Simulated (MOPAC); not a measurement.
Input for MOPAC: PM7 on C2H4 (SMILES C=C).

```
PM7 1SCF PRECISE CHARGE=0 THREADS=1
C2H4

C     -0.08697632 1     0.63684179 1     0.22296924 1
C     -0.22787130 1    -0.67842542 1     0.12584609 1
H      0.88242362 1     1.11359623 1     0.13936012 1
H     -0.93663063 1     1.29079765 1     0.37916709 1
H     -1.19858723 1    -1.15424217 1     0.19865868 1
H      0.62046729 1    -1.33145077 1    -0.04106351 1
```

Output:

```
*******************************************************************************
 **                                                                           **
 **                              MOPAC v23.2.5                                **
 **                                                                           **
 *******************************************************************************
 ** MOPAC's Digital Object Identifier: https://doi.org/10.5281/zenodo.6511958 **
 **                                                                           **
 ** Please cite the open-source release paper for use of this MOPAC version:  **
 ** J. E. Moussa and J. J. P. Stewart (2026)                                  **
 ** MOPAC: An open-source semiempirical molecular orbital program             **
 ** J. Open Source Softw., 11(119), 8025, https://doi.org/10.21105/joss.08025 **
 *******************************************************************************

                              PM7 CALCULATION RESULTS

 *******************************************************************************
 *  PM7        - The PM7 Hamiltonian to be used
 *
 *
 *
 *                 CHARGE ON SYSTEM = 0
 *
 *
 *
 *  PRECISE    - TIGHTER CRITERIA TO BE USED
 *  1SCF       - DO 1 SCF AND THEN STOP
 *  THREADS=1  - MULTI-THREADING NOT USED
 *  T=         - A TIME OF 172800.0 SECONDS REQUESTED
 *  DUMP=N     - RESTART FILE WRITTEN EVERY 7200.0 SECONDS REQUESTED
 *******************************************************************************
PM7 1SCF PRECISE CHARGE=0 THREADS=1
 C2H4

   ATOM   CHEMICAL          X               Y               Z
  NUMBER   SYMBOL      (ANGSTROMS)     (ANGSTROMS)     (ANGSTROMS)

     1       C         -0.08697632  *   0.63684179  *   0.22296924  *
     2       C         -0.22787130  *  -0.67842542  *   0.12584609  *
     3       H          0.88242362  *   1.11359623  *   0.13936012  *
     4       H         -0.93663063  *   1.29079765  *   0.37916709  *
     5       H         -1.19858723  *  -1.15424217  *   0.19865868  *
     6       H          0.62046729  *  -1.33145077  *  -0.04106351  *



          CARTESIAN COORDINATES

    NO.       ATOM           X           Y           Z

     1         C         -0.0870      0.6368      0.2230
     2         C         -0.2279     -0.6784      0.1258
     3         H          0.8824      1.1136      0.1394
     4         H         -0.9366      1.2908      0.3792
     5         H         -1.1986     -1.1542      0.1987
     6         H          0.6205     -1.3315     -0.0411

 General Reference for PM7:
 "Optimization of Parameters for Semiempirical Methods VI: More Modifications to the
 NDDO Approximations and Re-optimization of Parameters", J. J. P. Stewart, J. Mol. Mod., 1:32, 19 (2013)
 https://link.springer.com/article/10.1007/s00894-012-1667-x

           Empirical Formula: C2 H4  =     6 atoms



      MOLECULAR POINT GROUP   :   D2h


      RHF CALCULATION, NO. OF DOUBLY OCCUPIED LEVELS = 6


 -------------------------------------------------------------------------------
 PM7 1SCF PRECISE CHARGE=0 THREADS=1
 C2H4



     1SCF WAS SPECIFIED, SO BFGS WAS NOT USED
     SCF FIELD WAS ACHIEVED


                              PM7 CALCULATION
                                                       MOPAC v23.2.5 Linux




          FINAL HEAT OF FORMATION =         14.35215 KCAL/MOL =      60.04938 KJ/MOL


          COSMO AREA              =         71.33 SQUARE ANGSTROMS
          COSMO VOLUME            =         53.04 CUBIC ANGSTROMS

          IONIZATION POTENTIAL    =         10.773017 EV
          HOMO LUMO ENERGIES (EV) =        -10.773  1.025
          NO. OF FILLED LEVELS    =          6
          MOLECULAR WEIGHT        =         28.0536         POINT GROUP:  D2h

          MOLECULAR DIMENSIONS (Angstroms)

            Atom       Atom       Distance
            H     6    H     4     3.07853
            H     5    H     3     2.95271
            C     1    H     3     0.00548


          SCF CALCULATIONS        =          1





   ATOM   CHEMICAL          X               Y               Z
  NUMBER   SYMBOL      (ANGSTROMS)     (ANGSTROMS)     (ANGSTROMS)

     1       C         -0.08697632  *   0.63684179  *   0.22296924  *
     2       C         -0.22787130  *  -0.67842542  *   0.12584609  *
     3       H          0.88242362  *   1.11359623  *   0.13936012  *
     4       H         -0.93663063  *   1.29079765  *   0.37916709  *
     5       H         -1.19858723  *  -1.15424217  *   0.19865868  *
     6       H          0.62046729  *  -1.33145077  *  -0.04106351  *

                             CARTESIAN COORDINATES

   1    C       -0.086976320     0.636841790     0.222969240
   2    C       -0.227871300    -0.678425420     0.125846090
   3    H        0.882423620     1.113596230     0.139360120
   4    H       -0.936630630     1.290797650     0.379167090
   5    H       -1.198587230    -1.154242170     0.198658680
   6    H        0.620467290    -1.331450770    -0.041063510


           Empirical Formula: C2 H4  =     6 atoms



      MOLECULAR POINT GROUP   :   D2h


                  EIGENVALUES
 -26.92969 -20.07789 -16.32993 -14.31490 -12.12791 -10.77302   1.02501   5.45292
   5.62569   6.38568   6.46978   6.47794


              NET ATOMIC CHARGES AND DIPOLE CONTRIBUTIONS

  ATOM NO.   TYPE          CHARGE      No. of ELECS.   s-Pop       p-Pop
    1          C          -0.283303        4.2833     1.09847     3.18484
    2          C          -0.283305        4.2833     1.09846     3.18484
    3          H           0.141652        0.8583     0.85835
    4          H           0.141652        0.8583     0.85835
    5          H           0.141651        0.8583     0.85835
    6          H           0.141652        0.8583     0.85835
 DIPOLE           X         Y         Z       TOTAL
 POINT-CHG.    -0.002     0.001    -0.015     0.015
 HYBRID        -0.000     0.000    -0.004     0.004
 SUM           -0.002     0.002    -0.018     0.019


          ATOMIC ORBITAL ELECTRON POPULATIONS

     Atom    s        px        py        pz
    1  C   1.09847   1.13426   1.04795   1.00263
    2  C   1.09846   1.13424   1.04809   1.00252
    3  H   0.85835
    4  H   0.85835
    5  H   0.85835
    6  H   0.85835

 **********************
 *                    *
 * JOB ENDED NORMALLY *
 *                    *
 **********************




 == MOPAC DONE ==
```

The run finished.

Cost: roughly 0.03 core-seconds.
